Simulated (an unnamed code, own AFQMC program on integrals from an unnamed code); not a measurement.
# CH3Al (triplet): AFQMC on the coupled-cluster ladder as a fragment species, def2-TZVP

How near does AFQMC come to the top of the ladder for CH3Al (triplet)?

Method: def2-TZVP, frozen cores; program: unnamed code, Gaussian basis, and an in-house AFQMC program on its integrals; all values are calculated.

To be run: CCSD(T) on UHF; PBE (unrestricted); r2SCAN (unrestricted); CCSDT(Q) on UHF; CCSD(T) on UHF; PBE0 (unrestricted); B3LYP (unrestricted); CCSD(T) on UHF; wB97M-V (unrestricted); B2PLYP (unrestricted); Phaseless AFQMC, CISD trial on UHF; Phaseless AFQMC, single-determinant trial on UHF; Free-projection AFQMC, CISD trial on UHF.

1 further run of the same task is left out (it didn't finish). Runs told in other sessions of the task aren't counted.

## (1) The system

The geometry is a PBE0/def2-SVP stationary point (not a proven minimum).

5 atoms, charge 0, spin multiplicity 3.

Atoms are counted from 1 here; the program's logs count them from 0.

Bond lengths: C1–Al2 2.005 Å, C1–H3 1.099 Å, C1–H4 1.099 Å, C1–H5 1.103 Å. Angles: Al2–C1–H3 111.0°, Al2–C1–H4 111.1°, Al2–C1–H5 105.1°, H3–C1–H4 111.2°, H3–C1–H5 109.0°, H4–C1–H5 109.1°.

## (2) CCSD(T) on UHF

File in.yaml:

```yaml
crystal:
  periodic: [false, false, false]
  atoms:
    - {symbol: C, position_ang: [-0.432930, 0.533907, -0.306459]}
    - {symbol: Al, position_ang: [0.719328, -0.882765, 0.522606]}
    - {symbol: H, position_ang: [0.064660, 1.513224, -0.277793]}
    - {symbol: H, position_ang: [-1.419011, 0.574520, 0.176615]}
    - {symbol: H, position_ang: [-0.558497, 0.224565, -1.357839]}
basis:
  gaussian: {orbitals: def2-TZVP}
magnetization: {spin_polarized: true, initial_magnetization: 2}
correlation: {method: ccsd_t, electrons: outside_noble_gas, hamiltonian_folder: ham}
```

The run is started by

```bash
$ dft run in.yaml --threads 1 --pin off --events-out ev --progress --plain --max-ram 16896MiB --backend cuda --devices 0, --max-vram 18GiB
```

What it wrote, shortened:

```text
Functional definition: HF
  name "HF"
  cite "Fock, Z. Phys. 61, 126 (1930) doi:10.1007/BF01340294"
  parent pbe
[...]
571 factors; integrals over basis functions are off by at most 1.2e-3 eV
[...]
mean field -7659.26046051 eV, -281.4726302906 hartree, gradient 1.1e-6 eV, S^2 2.009749; 10 other end points of the search recorded, 0 dependent functions left out
determinant -7659.26046051 eV, -281.4726302906 hartree, with singles and doubles -7665.67413114 eV, -281.7083283389 hartree
determinant -7659.23389522 eV, -281.4716540342 hartree, with singles and doubles -7665.64528499 eV, -281.7072682625 hartree
determinant -7656.32464605 eV, -281.3647410991 hartree, with singles and doubles -7662.23297918 eV, -281.5818683367 hartree
determinant -7656.26538713 eV, -281.3625633740 hartree, with singles and doubles -7662.90964545 eV, -281.6067353635 hartree
determinant -7659.26046051 eV, -281.4726302906 hartree, with singles and doubles -7665.62443850 eV, -281.7065021679 hartree
determinant -7659.23389522 eV, -281.4716540342 hartree, with singles and doubles -7665.59541830 eV, -281.7054356952 hartree
6 core orbitals not correlated: weight in the atoms' cores, before any rotation towards them, 1.000 or more for the frozen orbitals, at most 0.000 for the correlated occupied ones
reference -7659.26046051 eV, -281.4726302906 hartree; 6, 4 occupied and 74, 76 virtual orbitals, 571 factors
second order -5.69494654 eV of doubles, -0.00000000 eV of singles
cycle   1  -6.36397845 eV  change   -4.6e-7 eV  update   2.5e-6
perturbative correction -0.24393211 eV, -0.0089643396 hartree
Total energy: -7665.86837107 eV, -281.7154665244 hartree
```

Run time: 3.2 s. Hardware: 1 × NVIDIA H100 80GB HBM3 with 1 thread of AMD EPYC 7R13 (Zen 3), shared host; peak host memory 1.9 GiB.

From the report: ⟨S²⟩ of the determinant 2.010 (pure triplet: 2.00); correlation -6.6079 eV; T1 0.018; largest double amplitude 0.04.

This run also writes the integrals to the folder ham.

## (3) PBE (unrestricted)

in.yaml: that of step 2 with these lines changed.

```diff
@@ -11,2 +11,3 @@
 magnetization: {spin_polarized: true, initial_magnetization: 2}
-correlation: {method: ccsd_t, electrons: outside_noble_gas, hamiltonian_folder: ham}
+hamiltonian: {xc: {name: PBE}}
+output: {orbitals: {seedname: orbitals}}
```

The run is started by

```bash
$ dft run in.yaml --threads 1 --pin off --events-out ev --progress --plain --max-ram 5632MiB --backend cpu
```

What it wrote:

```text
Functional definition: PBE
  name "PBE"
  cite "Perdew, Burke & Ernzerhof, Phys. Rev. Lett. 77, 3865 (1996) doi:10.1103/PhysRevLett.77.3865"
  parent pbe
  parameter kappa = 0.804
  parameter beta = 0.06672455060314922
  exchange = pbe_x(kappa = kappa, mu = beta*pi^2/3)
  correlation = pbe_c(beta = beta)
571 factors; their error is unknown
mean field evaluation 1: about -7664.0914 eV, gradient 4.7e1 eV
mean field evaluation 2: about -7622.4174 eV, gradient 7.5e1 eV
mean field evaluation 4: about -7675.0586 eV, gradient 4.6e0 eV
mean field evaluation 8: about -7675.2569 eV, gradient 1.8e-1 eV
mean field evaluation 16: about -7675.2570 eV, gradient 2.8e-4 eV
mean field evaluation 32: about -7675.2570 eV, gradient 3.2e-6 eV
mean field -7675.25697889 eV, -282.0604914983 hartree, gradient 3.2e-6 eV, S^2 2.001919; 3 other end points of the search recorded, 0 dependent functions left out
reference -7675.25701562 eV, -282.0604928478 hartree; 12, 10 occupied and 74, 76 virtual orbitals, 571 factors
Total energy: -7675.25701562 eV, -282.0604928478 hartree
```

Wall time 4.1 s (1 thread of AMD EPYC 7R13 (Zen 3), shared host); peak memory 1.9 GiB.

From the report: ⟨S²⟩ of the determinant 2.002 (pure triplet: 2.00).

## (4) r2SCAN (unrestricted)

in.yaml: that of step 3 with these lines changed.

```diff
@@ -11,3 +11,2 @@
 magnetization: {spin_polarized: true, initial_magnetization: 2}
-hamiltonian: {xc: {name: PBE}}
-output: {orbitals: {seedname: orbitals}}
+hamiltonian: {xc: {name: r2SCAN}}
```

Launched as before.

What it wrote:

```text
Functional definition: r2SCAN
  name "r2SCAN"
  cite "Furness, Kaplan, Ning, Perdew & Sun, J. Phys. Chem. Lett. 11, 8208 (2020) doi:10.1021/acs.jpclett.0c02405"
  cite "Furness, Kaplan, Ning, Perdew & Sun, J. Phys. Chem. Lett. 11, 9248 (2020) doi:10.1021/acs.jpclett.0c03077"
  parent r2scan
  parameter k0 = 0.174
  parameter k1 = 0.065
  parameter a1 = 4.9479
  exchange = r2scan_x(k0 = k0, k1 = k1, a1 = a1)
  correlation = r2scan_c
571 factors; their error is unknown
mean field evaluation 1: about -7669.9591 eV, gradient 4.3e1 eV
mean field evaluation 2: about -7640.5770 eV, gradient 6.4e1 eV
mean field evaluation 4: about -7679.0959 eV, gradient 2.1e0 eV
mean field evaluation 8: about -7679.1225 eV, gradient 2.0e-1 eV
mean field evaluation 16: about -7679.1227 eV, gradient 2.4e-4 eV
mean field evaluation 32: about -7679.1105 eV, gradient 5.7e-2 eV
mean field -7679.12267041 eV, -282.2025530412 hartree, gradient 9.6e-6 eV, S^2 2.004637; 3 other end points of the search recorded, 0 dependent functions left out
reference -7679.12268408 eV, -282.2025535435 hartree; 12, 10 occupied and 74, 76 virtual orbitals, 571 factors
Total energy: -7679.12268408 eV, -282.2025535435 hartree
```

Run time: 7.5 s. Hardware: 1 thread of AMD EPYC 7R13 (Zen 3), shared host; peak memory 1.9 GiB.

From the report: ⟨S²⟩ of the determinant 2.005 (pure triplet: 2.00).

## (5) CCSDT(Q) on UHF

in.yaml: that of step 4 with these lines changed.

```diff
@@ -11,2 +11,2 @@
 magnetization: {spin_polarized: true, initial_magnetization: 2}
-hamiltonian: {xc: {name: r2SCAN}}
+correlation: {method: ccsdt_q, electrons: outside_noble_gas}
```

The run is started by

```bash
$ dft run in.yaml --threads 1 --pin off --events-out ev --progress --plain --max-ram 16896MiB --backend cuda --devices 0, --max-vram 18GiB
```

What it wrote, shortened:

```text
Functional definition: HF
  name "HF"
  cite "Fock, Z. Phys. 61, 126 (1930) doi:10.1007/BF01340294"
  parent pbe
[...]
1157 factors; integrals over basis functions are off by at most 1.9e-7 eV
[...]
mean field -7659.26046998 eV, -281.4726306387 hartree, gradient 1.1e-6 eV, S^2 2.009749; 10 other end points of the search recorded, 0 dependent functions left out
determinant -7659.26046998 eV, -281.4726306387 hartree, with singles and doubles -7665.67416422 eV, -281.7083295545 hartree
determinant -7659.23390444 eV, -281.4716543730 hartree, with singles and doubles -7665.64531801 eV, -281.7072694757 hartree
determinant -7656.32465859 eV, -281.3647415599 hartree, with singles and doubles -7662.23300468 eV, -281.5818692740 hartree
determinant -7656.26540420 eV, -281.3625640014 hartree, with singles and doubles -7662.90967020 eV, -281.6067362732 hartree
determinant -7659.26046998 eV, -281.4726306387 hartree, with singles and doubles -7665.62444358 eV, -281.7065023545 hartree
determinant -7659.23390444 eV, -281.4716543730 hartree, with singles and doubles -7665.59542319 eV, -281.7054358751 hartree
6 core orbitals not correlated: weight in the atoms' cores, before any rotation towards them, 1.000 or more for the frozen orbitals, at most 0.000 for the correlated occupied ones
reference -7659.26046998 eV, -281.4726306387 hartree; 6, 4 occupied and 74, 76 virtual orbitals, 1157 factors
second order -5.69497871 eV of doubles, -0.00000000 eV of singles
cycle   1  -6.12296244 eV  change   -4.3e-1 eV  update   7.3e-2
[...]
cycle  16  -6.63020209 eV  change   -1.8e-7 eV  update   9.3e-7
perturbative correction -0.01145260 eV, -0.0004208754 hartree
Total energy: -7665.90212468 eV, -281.7167069469 hartree
```

Wall time 9.5 s (1 × NVIDIA H100 80GB HBM3 with 1 thread of AMD EPYC 7R13 (Zen 3), shared host); peak host memory 1.9 GiB.

From the report: ⟨S²⟩ of the determinant 2.010 (pure triplet: 2.00); correlation -6.6417 eV; T1 0.021; largest double amplitude 0.05.

## (6) CCSD(T) on UHF

in.yaml: that of step 5 with these lines changed.

```diff
@@ -9,4 +9,4 @@
 basis:
-  gaussian: {orbitals: def2-TZVP}
+  gaussian: {orbitals: def2-TZVPP}
 magnetization: {spin_polarized: true, initial_magnetization: 2}
-correlation: {method: ccsdt_q, electrons: outside_noble_gas}
+correlation: {method: ccsd_t, electrons: outside_noble_gas}
```

Launched as before.

What it wrote, shortened:

```text
Functional definition: HF
  name "HF"
  cite "Fock, Z. Phys. 61, 126 (1930) doi:10.1007/BF01340294"
  parent pbe
[...]
667 factors; integrals over basis functions are off by at most 1.1e-3 eV
[...]
mean field -7659.29293159 eV, -281.4738235808 hartree, gradient 3.4e-8 eV, S^2 2.009760; 10 other end points of the search recorded, 0 dependent functions left out
determinant -7659.29293159 eV, -281.4738235808 hartree, with singles and doubles -7665.95116100 eV, -281.7185089984 hartree
determinant -7659.26638687 eV, -281.4728480804 hartree, with singles and doubles -7665.92216052 eV, -281.7174432503 hartree
determinant -7656.35735156 eV, -281.3659430043 hartree, with singles and doubles -7662.49775222 eV, -281.5915985664 hartree
determinant -7656.29803963 eV, -281.3637633312 hartree, with singles and doubles -7663.18450678 eV, -281.6168363312 hartree
determinant -7659.29293159 eV, -281.4738235808 hartree, with singles and doubles -7665.85661108 eV, -281.7150343530 hartree
determinant -7659.26638687 eV, -281.4728480804 hartree, with singles and doubles -7665.82755202 eV, -281.7139664521 hartree
6 core orbitals not correlated: weight in the atoms' cores, before any rotation towards them, 1.000 or more for the frozen orbitals, at most 0.000 for the correlated occupied ones
reference -7659.29293159 eV, -281.4738235808 hartree; 6, 4 occupied and 103, 105 virtual orbitals, 667 factors
second order -5.93004602 eV of doubles, -0.00000000 eV of singles
cycle   1  -6.56368036 eV  change   -8.8e-7 eV  update   2.7e-6
perturbative correction -0.25801829 eV, -0.0094819973 hartree
Total energy: -7666.11463025 eV, -281.7245163825 hartree
```

It took 3.1 s on 1 × NVIDIA H100 80GB HBM3 with 1 thread of AMD EPYC 7R13 (Zen 3), shared host; peak host memory 1.9 GiB.

From the report: ⟨S²⟩ of the determinant 2.010 (pure triplet: 2.00); correlation -6.8217 eV; T1 0.018; largest double amplitude 0.04.

## (7) PBE0 (unrestricted)

in.yaml: that of step 6 with these lines changed.

```diff
@@ -9,4 +9,5 @@
 basis:
-  gaussian: {orbitals: def2-TZVPP}
+  gaussian: {orbitals: def2-TZVP}
 magnetization: {spin_polarized: true, initial_magnetization: 2}
-correlation: {method: ccsd_t, electrons: outside_noble_gas}
+hamiltonian: {xc: {name: PBE0}}
+output: {orbitals: {seedname: orbitals}}
```

The run is started by

```bash
$ dft run in.yaml --threads 1 --pin off --events-out ev --progress --plain --max-ram 5632MiB --backend cpu
```

What it wrote:

```text
Functional definition: PBE0
  name "PBE0"
  cite "Adamo & Barone, J. Chem. Phys. 110, 6158 (1999) doi:10.1063/1.478522"
  cite "Perdew, Burke & Ernzerhof, Phys. Rev. Lett. 77, 3865 (1996) doi:10.1103/PhysRevLett.77.3865"
  parent pbe
  parameter a = 0.25
  parameter kappa = 0.804
  parameter beta = 0.06672455060314922
  exchange = (1 - a)*pbe_x(kappa = kappa, mu = beta*pi^2/3) + a*exact_x
  correlation = pbe_c(beta = beta)
591 factors; their error is unknown
mean field evaluation 1: about -7669.1435 eV, gradient 3.7e1 eV
mean field evaluation 2: about -7659.1873 eV, gradient 5.0e1 eV
mean field evaluation 4: about -7676.0580 eV, gradient 8.3e-1 eV
mean field evaluation 8: about -7676.0730 eV, gradient 2.7e-2 eV
mean field evaluation 16: about -7676.0730 eV, gradient 8.3e-5 eV
mean field evaluation 32: about -7676.0330 eV, gradient 1.4e0 eV
mean field -7676.07302774 eV, -282.0904807402 hartree, gradient 2.9e-6 eV, S^2 2.003541; 3 other end points of the search recorded, 0 dependent functions left out
reference -7676.07305528 eV, -282.0904817525 hartree; 12, 10 occupied and 74, 76 virtual orbitals, 591 factors
Total energy: -7676.07305528 eV, -282.0904817525 hartree
```

Run time: 4.7 s. Hardware: 1 thread of AMD EPYC 7R13 (Zen 3), shared host; peak memory 1.9 GiB.

From the report: ⟨S²⟩ of the determinant 2.004 (pure triplet: 2.00).

## (8) B3LYP (unrestricted)

in.yaml: that of step 7 with these lines changed.

```diff
@@ -11,3 +11,2 @@
 magnetization: {spin_polarized: true, initial_magnetization: 2}
-hamiltonian: {xc: {name: PBE0}}
-output: {orbitals: {seedname: orbitals}}
+hamiltonian: {xc: {name: B3LYP}}
```

Launched as before.

What it wrote, shortened:

```text
Functional definition: B3LYP
  name "B3LYP"
  cite "Stephens, Devlin, Chabalowski & Frisch, J. Phys. Chem. 98, 11623 (1994) doi:10.1021/j100096a001"
  cite "Becke, Phys. Rev. A 38, 3098 (1988) doi:10.1103/PhysRevA.38.3098"
  cite "Lee, Yang & Parr, Phys. Rev. B 37, 785 (1988) doi:10.1103/PhysRevB.37.785"
  cite "Vosko, Wilk & Nusair, Can. J. Phys. 58, 1200 (1980) doi:10.1139/p80-159"
[...]
571 factors; their error is unknown
[...]
mean field -7681.20519684 eV, -282.2790844758 hartree, gradient 6.6e-6 eV, S^2 2.003469; 3 other end points of the search recorded, 0 dependent functions left out
reference -7681.20540303 eV, -282.2790920534 hartree; 12, 10 occupied and 74, 76 virtual orbitals, 571 factors
Total energy: -7681.20540303 eV, -282.2790920534 hartree
```

It took 6 s on 1 thread of AMD EPYC 7R13 (Zen 3), shared host; peak memory 1.9 GiB.

From the report: ⟨S²⟩ of the determinant 2.003 (pure triplet: 2.00).

## (9) CCSD(T) on UHF

in.yaml: that of step 8 with these lines changed.

```diff
@@ -9,4 +9,4 @@
 basis:
-  gaussian: {orbitals: def2-TZVP}
+  gaussian: {orbitals: "def2-QZVPP.json"}
 magnetization: {spin_polarized: true, initial_magnetization: 2}
-hamiltonian: {xc: {name: B3LYP}}
+correlation: {method: ccsd_t, electrons: outside_noble_gas}
```

The run is started by

```bash
$ dft run in.yaml --threads 1 --pin off --events-out ev --progress --plain --max-ram 16896MiB --backend cuda --devices 0, --max-vram 18GiB
```

What it wrote, shortened:

```text
Functional definition: HF
  name "HF"
  cite "Fock, Z. Phys. 61, 126 (1930) doi:10.1007/BF01340294"
  parent pbe
[...]
1268 factors; integrals over basis functions are off by at most 1.0e-3 eV
[...]
mean field -7659.53640731 eV, -281.4827711483 hartree, gradient 4.8e-8 eV, S^2 2.009901; 10 other end points of the search recorded, 0 dependent functions left out
determinant -7659.53640731 eV, -281.4827711483 hartree, with singles and doubles -7666.58665907 eV, -281.7418631216 hartree
determinant -7659.51017837 eV, -281.4818072527 hartree, with singles and doubles -7666.55815878 eV, -281.7408157553 hartree
determinant -7656.73184579 eV, -281.3797054137 hartree, with singles and doubles -7663.99771509 eV, -281.6467211853 hartree
determinant -7656.61360235 eV, -281.3753600471 hartree, with singles and doubles -7663.11313507 eV, -281.6142134693 hartree
determinant -7659.53640731 eV, -281.4827711483 hartree, with singles and doubles -7666.40228110 eV, -281.7350873564 hartree
determinant -7659.51017837 eV, -281.4818072527 hartree, with singles and doubles -7666.37372223 eV, -281.7340378372 hartree
6 core orbitals not correlated: weight in the atoms' cores, before any rotation towards them, 1.000 or more for the frozen orbitals, at most 0.000 for the correlated occupied ones
reference -7659.53640731 eV, -281.4827711483 hartree; 6, 4 occupied and 205, 207 virtual orbitals, 1268 factors
second order -6.31127858 eV of doubles, -0.00000000 eV of singles
cycle   1  -6.86587406 eV  change   -2.7e-7 eV  update   1.5e-6
perturbative correction -0.28467422 eV, -0.0104615846 hartree
Total energy: -7666.68695559 eV, -281.7455489508 hartree
```

Wall time 11 s (1 × NVIDIA H100 80GB HBM3 with 1 thread of AMD EPYC 7R13 (Zen 3), shared host); peak host memory 1.9 GiB.

From the report: ⟨S²⟩ of the determinant 2.010 (pure triplet: 2.00); correlation -7.1505 eV; T1 0.018; largest double amplitude 0.03.

## (10) wB97M-V (unrestricted)

in.yaml: that of step 9 with these lines changed.

```diff
@@ -9,4 +9,5 @@
 basis:
-  gaussian: {orbitals: "def2-QZVPP.json"}
+  gaussian: {orbitals: def2-TZVP}
 magnetization: {spin_polarized: true, initial_magnetization: 2}
-correlation: {method: ccsd_t, electrons: outside_noble_gas}
+hamiltonian: {xc: {name: wB97M-V}}
+output: {orbitals: {seedname: orbitals}}
```

The run is started by

```bash
$ dft run in.yaml --threads 1 --pin off --events-out ev --progress --plain --max-ram 5632MiB --backend cpu
```

What it wrote, shortened:

```text
Functional definition: wB97M-V
  name "wB97M-V"
  cite "Mardirossian & Head-Gordon, J. Chem. Phys. 144, 214110 (2016) doi:10.1063/1.4952647"
  cite "Becke, J. Chem. Phys. 107, 8554 (1997) doi:10.1063/1.475007"
  cite "Vydrov & Van Voorhis, J. Chem. Phys. 133, 244103 (2010) doi:10.1063/1.3521275"
  # Of w^i u^j: cxij and so on, Table III.
[...]
  gx(w, u) = 1 - cx + cx01*u + cx10*w
  gss(w, u) = css00 + css04*u^4 + css10*w + css20*w^2 + css43*w^4*u^3
  gos(w, u) = cos00 + cos10*w + (cos20 + cos21*u)*w^2 + (cos60 + cos61*u)*w^6
[...]
      + integral(e_c_pw_mod_opposite_spin*gos(b97_w_opposite, b97_u_opposite)) + vv10(b, c)
571 factors; their error is unknown
165 factors; integrals over basis functions are off by at most 2.1e-5 eV
[...]
mean field -7679.03950270 eV, -282.1994966842 hartree, gradient 9.7e-6 eV, S^2 2.002976; 2 other end points of the search recorded, 0 dependent functions left out
reference -7679.03953914 eV, -282.1994980236 hartree; 12, 10 occupied and 74, 76 virtual orbitals, 571 factors
Total energy: -7679.03953914 eV, -282.1994980236 hartree
```

Run time: 15 s. Hardware: 1 thread of AMD EPYC 7R13 (Zen 3), shared host; peak memory 1.9 GiB.

From the report: ⟨S²⟩ of the determinant 2.003 (pure triplet: 2.00).

## (11) B2PLYP (unrestricted)

in.yaml: that of step 10 with these lines changed.

```diff
@@ -11,3 +11,3 @@
 magnetization: {spin_polarized: true, initial_magnetization: 2}
-hamiltonian: {xc: {name: wB97M-V}}
-output: {orbitals: {seedname: orbitals}}
+hamiltonian: {xc: {name: B2PLYP}}
+correlation: {electrons: outside_noble_gas}
```

Launched as before.

What it wrote, shortened:

```text
Functional definition: B2PLYP
  name "B2PLYP"
  cite "Grimme, J. Chem. Phys. 124, 034108 (2006) doi:10.1063/1.2148954"
  cite "Becke, Phys. Rev. A 38, 3098 (1988) doi:10.1103/PhysRevA.38.3098"
  cite "Lee, Yang & Parr, Phys. Rev. B 37, 785 (1988) doi:10.1103/PhysRevB.37.785"
[...]
571 factors; integrals over basis functions are off by at most 1.2e-3 eV
[...]
mean field -7674.19499937 eV, -282.0214644707 hartree, gradient 2.5e-8 eV, S^2 2.007066; 2 other end points of the search recorded, 0 dependent functions left out
6 core orbitals not correlated: weight in the atoms' cores, before any rotation towards them, 1.000 or more for the frozen orbitals, at most 0.000 for the correlated occupied ones
reference -7674.19512968 eV, -282.0214692595 hartree; 6, 4 occupied and 74, 76 virtual orbitals, 571 factors
second order -7.05908746 eV of doubles, -0.00000000 eV of singles
Total energy: -7676.10108330 eV, -282.0915117629 hartree
```

Run time: 9 s. Hardware: 1 thread of AMD EPYC 7R13 (Zen 3), shared host; peak memory 1.9 GiB.

From the report: ⟨S²⟩ of the determinant 2.007 (pure triplet: 2.00).

(Continued in part 2 of 2.)
